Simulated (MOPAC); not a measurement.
Input for MOPAC: PM3 on CH3NO (SMILES NC=O).

```
PM3 1SCF PRECISE CHARGE=0 THREADS=1
CH3NO

N      0.97302799 1     0.69628619 1     3.30529353 1
C     -0.10162329 1    -0.01667039 1     3.72155516 1
O     -0.89303854 1    -0.56937865 1     2.99126184 1
H      1.15304325 1     0.79253010 1     2.31898976 1
H      1.59399156 1     1.13314147 1     3.96287162 1
H     -0.18779639 1    -0.04553007 1     4.82310382 1
```

The log:

```
*******************************************************************************
 **                                                                           **
 **                              MOPAC v23.2.5                                **
 **                                                                           **
 *******************************************************************************
 ** MOPAC's Digital Object Identifier: https://doi.org/10.5281/zenodo.6511958 **
 **                                                                           **
 ** Please cite the open-source release paper for use of this MOPAC version:  **
 ** J. E. Moussa and J. J. P. Stewart (2026)                                  **
 ** MOPAC: An open-source semiempirical molecular orbital program             **
 ** J. Open Source Softw., 11(119), 8025, https://doi.org/10.21105/joss.08025 **
 *******************************************************************************

                              PM3 CALCULATION RESULTS

 *******************************************************************************
 *  PM3        - The PM3 Hamiltonian to be used
 *
 *
 *
 *                 CHARGE ON SYSTEM = 0
 *
 *
 *
 *  PRECISE    - TIGHTER CRITERIA TO BE USED
 *  1SCF       - DO 1 SCF AND THEN STOP
 *  THREADS=1  - MULTI-THREADING NOT USED
 *  T=         - A TIME OF 172800.0 SECONDS REQUESTED
 *  DUMP=N     - RESTART FILE WRITTEN EVERY 7200.0 SECONDS REQUESTED
 *******************************************************************************
PM3 1SCF PRECISE CHARGE=0 THREADS=1
 CH3NO

   ATOM   CHEMICAL          X               Y               Z
  NUMBER   SYMBOL      (ANGSTROMS)     (ANGSTROMS)     (ANGSTROMS)

     1       N          0.97302799  *   0.69628619  *   3.30529353  *
     2       C         -0.10162329  *  -0.01667039  *   3.72155516  *
     3       O         -0.89303854  *  -0.56937865  *   2.99126184  *
     4       H          1.15304325  *   0.79253010  *   2.31898976  *
     5       H          1.59399156  *   1.13314147  *   3.96287162  *
     6       H         -0.18779639  *  -0.04553007  *   4.82310382  *



          CARTESIAN COORDINATES

    NO.       ATOM           X           Y           Z

     1         N          0.9730      0.6963      3.3053
     2         C         -0.1016     -0.0167      3.7216
     3         O         -0.8930     -0.5694      2.9913
     4         H          1.1530      0.7925      2.3190
     5         H          1.5940      1.1331      3.9629
     6         H         -0.1878     -0.0455      4.8231

  H: (PM3): J. J. P. STEWART, J. COMP. CHEM. 10, 209 (1989).
  C: (PM3): J. J. P. STEWART, J. COMP. CHEM. 10, 209 (1989).
  N: (PM3): J. J. P. STEWART, J. COMP. CHEM. 10, 209 (1989).
  O: (PM3): J. J. P. STEWART, J. COMP. CHEM. 10, 209 (1989).

           Empirical Formula: C H3 N O  =     6 atoms



      MOLECULAR POINT GROUP   :   Cs


      RHF CALCULATION, NO. OF DOUBLY OCCUPIED LEVELS = 9


 -------------------------------------------------------------------------------
 PM3 1SCF PRECISE CHARGE=0 THREADS=1
 CH3NO



     1SCF WAS SPECIFIED, SO BFGS WAS NOT USED
     SCF FIELD WAS ACHIEVED


                              PM3 CALCULATION
                                                       MOPAC v23.2.5 Linux




          FINAL HEAT OF FORMATION =        -38.12352 KCAL/MOL =    -159.50882 KJ/MOL


          COSMO AREA              =         75.34 SQUARE ANGSTROMS
          COSMO VOLUME            =         56.24 CUBIC ANGSTROMS

          IONIZATION POTENTIAL    =          9.967465 EV
          HOMO LUMO ENERGIES (EV) =         -9.967  1.501
          NO. OF FILLED LEVELS    =          9
          MOLECULAR WEIGHT        =         45.0408         POINT GROUP:  Cs

          MOLECULAR DIMENSIONS (Angstroms)

            Atom       Atom       Distance
            H     5    O     3     3.16669
            H     6    H     4     2.86882
            H     4    N     1     0.00072


          SCF CALCULATIONS        =          1





   ATOM   CHEMICAL          X               Y               Z
  NUMBER   SYMBOL      (ANGSTROMS)     (ANGSTROMS)     (ANGSTROMS)

     1       N          0.97302799  *   0.69628619  *   3.30529353  *
     2       C         -0.10162329  *  -0.01667039  *   3.72155516  *
     3       O         -0.89303854  *  -0.56937865  *   2.99126184  *
     4       H          1.15304325  *   0.79253010  *   2.31898976  *
     5       H          1.59399156  *   1.13314147  *   3.96287162  *
     6       H         -0.18779639  *  -0.04553007  *   4.82310382  *

                             CARTESIAN COORDINATES

   1    N        0.973027990     0.696286190     3.305293530
   2    C       -0.101623290    -0.016670390     3.721555160
   3    O       -0.893038540    -0.569378650     2.991261840
   4    H        1.153043250     0.792530100     2.318989760
   5    H        1.593991560     1.133141470     3.962871620
   6    H       -0.187796390    -0.045530070     4.823103820


           Empirical Formula: C H3 N O  =     6 atoms



      MOLECULAR POINT GROUP   :   Cs


                  EIGENVALUES
 -37.64447 -30.90605 -21.38688 -18.25115 -16.86610 -14.59217 -14.49118 -10.64643
  -9.96747   1.50135   1.52206   3.18543   4.66451   5.82883   7.44551


              NET ATOMIC CHARGES AND DIPOLE CONTRIBUTIONS

  ATOM NO.   TYPE          CHARGE      No. of ELECS.   s-Pop       p-Pop
    1          N          -0.023560        5.0236     1.29486     3.72870
    2          C           0.225874        3.7741     1.18800     2.58612
    3          O          -0.393805        6.3938     1.86435     4.52945
    4          H           0.066426        0.9336     0.93357
    5          H           0.071571        0.9284     0.92843
    6          H           0.053495        0.9465     0.94651
 DIPOLE           X         Y         Z       TOTAL
 POINT-CHG.     2.336     1.611     1.347     3.141
 HYBRID         0.407     0.281     0.144     0.515
 SUM            2.743     1.892     1.491     3.651


          ATOMIC ORBITAL ELECTRON POPULATIONS

     Atom    s        px        py        pz
    1  N   1.29486   1.22265   1.51532   0.99073
    2  C   1.18800   0.84512   0.81377   0.92723
    3  O   1.86435   1.43916   1.43718   1.65312
    4  H   0.93357
    5  H   0.92843
    6  H   0.94651

 **********************
 *                    *
 * JOB ENDED NORMALLY *
 *                    *
 **********************




 == MOPAC DONE ==
```

The run finished.

Cost: roughly 0.03 core-seconds.
